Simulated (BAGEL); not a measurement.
**CH2S (methanethial) at B3LYP/6-31G(d) (density fitting with cc-pvqz-jkfit, spherical functions)**

What is the energy change on altering one bond length of CH2S (methanethial) at B3LYP/6-31G* (density fitting with cc-pvqz-jkfit, spherical functions)? 

Program for the calculation: BAGEL 1.2.2.

**The experiment to reproduce.**

NIST CCCBDB quotes, for the gas: dipole moment 1.65 D.

The runs below are set against these values where they give the same quantity.

## (1) The structure to begin with

CH2S: 4 atoms, total charge 0, spin state singlet. SMILES: `C=S`. The shape is that of a PBE0-D4/def2-TZVP optimisation.

Bond lengths: C1–S2 1.599 Å, C1–H3 1.090 Å, C1–H4 1.090 Å. Angles: S2–C1–H3 122.2°, S2–C1–H4 122.2°, H3–C1–H4 115.6°.

## (2) The energy at B3LYP/6-31G(d) (density fitting with cc-pvqz-jkfit, spherical functions)

The input, input.json:

```json
{ "bagel": [

{
  "title": "molecule",
  "basis": "6-31gs.json",
  "df_basis": "cc-pvqz-jkfit",
  "angstrom": true,
  "geometry": [
    { "atom": "C", "xyz": [      -0.096100,      -0.033540,      -0.040190 ] },
    { "atom": "S", "xyz": [       1.308390,       0.456540,       0.547110 ] },
    { "atom": "H", "xyz": [      -0.972060,      -0.177290,       0.593080 ] },
    { "atom": "H", "xyz": [      -0.240220,      -0.245710,      -1.100000 ] }
  ]
},

{
  "title": "ks",
  "xc_func": "b3lyp"
},

{
  "title": "print",
  "file": "orbitals.molden",
  "orbitals": true
}

]}
```

The basis set 6-31G* is read from a file made from the Basis Set Exchange's data (not shown).

On the command line:

```sh
BAGEL_NUM_THREADS=1 BAGEL input.json > input.out
```

The program printed:

```text
* using 1 threads per process

  ===============================================================
  ===============================================================

  *** Geometry ***

  { "atom" : "C", "xyz" : [     -0.181603,     -0.063381,     -0.075948 ] },
  { "atom" : "S", "xyz" : [      2.472499,      0.862736,      1.033888 ] },
  { "atom" : "H", "xyz" : [     -1.836927,     -0.335030,      1.120759 ] },
  { "atom" : "H", "xyz" : [     -0.453950,     -0.464325,     -2.078699 ] },

  Number of auxiliary basis functions:      356

  Since a DF basis is specified, we compute 2- and 3-index integrals:
    o Being stored without compression. Storage requirement is 0.004 GB

  Number of basis functions:       36
  Number of electrons      :       24

    * METHOD: MOLECULE                             0.07

  *** Kohn-Sham DFT ***

    * Removing 5371 points whose weight is below 1.00e-10
    * Grid points: 54253

  === Nuclear Repulsion ===
    45.0283018810

       - DIIS with orbital gradients will be used.

  === KS iteration (b3lyp / 6-31gs.json) ===
      0       -424.44694490          0.16589456           0.06
      1       -424.18119288          0.22336713           0.05
      2       -421.47621876          0.15619003           0.05
      3       -429.27193326          0.16214022           0.05
      4       -436.24995994          0.07796402           0.05
      5       -436.90205121          0.05627135           0.05
      6       -437.26603886          0.03320149           0.05
      7       -437.42035381          0.01813360           0.05
      8       -437.45183932          0.00755252           0.05
      9       -437.45837456          0.00038718           0.05
     10       -437.45839301          0.00019105           0.05
     11       -437.45839847          0.00002618           0.05
     12       -437.45839854          0.00000993           0.05
     13       -437.45839856          0.00000080           0.05
     14       -437.45839856          0.00000005           0.05
     15       -437.45839856          0.00000002           0.05
     16       -437.45839856          0.00000001           0.05
    * SCF iteration converged.

    * Permanent dipole moment:
           (    0.641982,     0.224005,     0.268450) a.u.

    * METHOD: KS                                   0.97

    * METHOD: PRINT                                0.00

  ===============================================================
```

Wall time 1.2 s (1 thread of Arm Neoverse V2, shared host).

## (3) The distorted shape, same level

The input, dft.json:

```json
{ "bagel": [

{
  "title": "molecule",
  "basis": "6-31gs.json",
  "df_basis": "cc-pvqz-jkfit",
  "angstrom": "true",
  "geometry": [
    { "atom": "C", "xyz": [   -0.074478,   -0.001708,    0.118814 ] },
    { "atom": "S", "xyz": [    1.330012,    0.488372,    0.706114 ] },
    { "atom": "H", "xyz": [   -0.950438,   -0.145458,    0.752084 ] },
    { "atom": "H", "xyz": [   -0.240220,   -0.245710,   -1.100000 ] }
  ]
},
{
  "title": "ks",
  "xc_func": "b3lyp"
},
{
  "title": "print",
  "file": "orbitals.molden",
  "orbitals": "true"
}

]}
```

The basis set 6-31G* is read from a file made from the Basis Set Exchange's data (not shown).

On the command line:

```sh
BAGEL_NUM_THREADS=1 BAGEL dft.json > dft.out
```

The program printed:

```text
* using 1 threads per process

  ===============================================================
  ===============================================================

  *** Geometry ***

  { "atom" : "C", "xyz" : [     -0.140743,     -0.003228,      0.224526 ] },
  { "atom" : "S", "xyz" : [      2.513358,      0.922889,      1.334362 ] },
  { "atom" : "H", "xyz" : [     -1.796068,     -0.274876,      1.421233 ] },
  { "atom" : "H", "xyz" : [     -0.453950,     -0.464325,     -2.078699 ] },

  Number of auxiliary basis functions:      356

  Since a DF basis is specified, we compute 2- and 3-index integrals:
    o Being stored without compression. Storage requirement is 0.004 GB

  Number of basis functions:       36
  Number of electrons      :       24

    * METHOD: MOLECULE                             0.07

  *** Kohn-Sham DFT ***

    * Removing 5189 points whose weight is below 1.00e-10
    * Grid points: 54435

  === Nuclear Repulsion ===
    44.4339154606

       - DIIS with orbital gradients will be used.

  === KS iteration (b3lyp / 6-31gs.json) ===
      0       -424.52948509          0.16399528           0.07
      1       -424.43959219          0.22199222           0.06
      2       -420.57847972          0.17151296           0.06
      3       -430.25117888          0.15791237           0.05
      4       -436.67544580          0.06370393           0.05
      5       -437.09874602          0.04664611           0.05
      6       -437.28737604          0.02864791           0.05
      7       -437.42935706          0.01229558           0.06
      8       -437.44468802          0.00401407           0.06
      9       -437.44668009          0.00036875           0.06
     10       -437.44669638          0.00008187           0.05
     11       -437.44669706          0.00002048           0.05
     12       -437.44669714          0.00000517           0.06
     13       -437.44669714          0.00000064           0.06
     14       -437.44669714          0.00000011           0.06
     15       -437.44669714          0.00000002           0.06
     16       -437.44669714          0.00000001           0.05
    * SCF iteration converged.

    * Permanent dipole moment:
           (    0.612463,     0.207392,     0.217131) a.u.

    * METHOD: KS                                   1.09

    * METHOD: PRINT                                0.00

  ===============================================================
```

Wall time 1.3 s (1 thread of Arm Neoverse V2, shared host).

## (4) Results

Level: B3LYP/6-31G* (density fitting with cc-pvqz-jkfit, spherical functions).

| quantity | value |
| --- | --- |
| first shape: total energy | -437.45840 Eh |
| first shape: dipole moment | 1.86 D |
| first shape: HOMO energy | -6.33 eV |
| first shape: LUMO energy | -2.50 eV |
| first shape: HOMO–LUMO gap | 3.83 eV |
| distorted shape: total energy | -437.44670 Eh |
| distorted shape: dipole moment | 1.73 D |
| distorted shape: HOMO energy | -6.36 eV |
| distorted shape: LUMO energy | -2.51 eV |
| distorted shape: HOMO–LUMO gap | 3.85 eV |
| energy change with the C1–H4 bond stretched from 1.090 to 1.254 Å | 0.318 eV |

With the C1–H4 bond stretched from 1.090 to 1.254 Å the energy rises by 0.32 eV (7.3 kcal/mol). The first shape isn't relaxed at this level, so the change isn't measured from a minimum. The measured dipole moment is 1.65 D (NIST CCCBDB); the computed value is 0.21 D (13 %) too high.
